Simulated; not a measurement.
System: rock-salt AgBr. Method: r²SCAN (plane waves, PAW).

Run with plane-wave cutoff 600 eV, 8×8×8 k mesh, no spin polarisation, scalar-relativistic PAW data made under PBE.

Computed at the level's own relaxed cell.

Q: Predict the Voigt–Reuss–Hill shear modulus (Hill average), Poisson ratio, elastic constant C44, Voigt–Reuss–Hill bulk modulus, elastic constant C11 and elastic constant C12.

A: 
- Voigt–Reuss–Hill shear modulus (Hill average) = 10.1 GPa
- Poisson ratio = 0.396
- elastic constant C44 = 7.51 GPa
- Voigt–Reuss–Hill bulk modulus = 45.4 GPa
- elastic constant C11 = 66.2 GPa
- elastic constant C12 = 35.0 GPa

Measured, for comparison: elastic constant C44 7.65 GPa, elastic constant C11 63.1 GPa, elastic constant C12 34.1 GPa (195 K, not corrected to a static lattice; as tabulated in Jochym and Parlinski (2001), arXiv:1301.6254). Computed (rounded) less measured: elastic constant C44 -2 %, elastic constant C11 +5 %, elastic constant C12 +3 %. A static lattice is as a rule a little smaller and stiffer than an uncorrected measurement, which can account for part of this.

Elastic constants are with the ions relaxed.

Static lattice: no zero-point or thermal effects.

Cost on a shared machine: very roughly 50 core-seconds.

The program is an electronic-structure code.
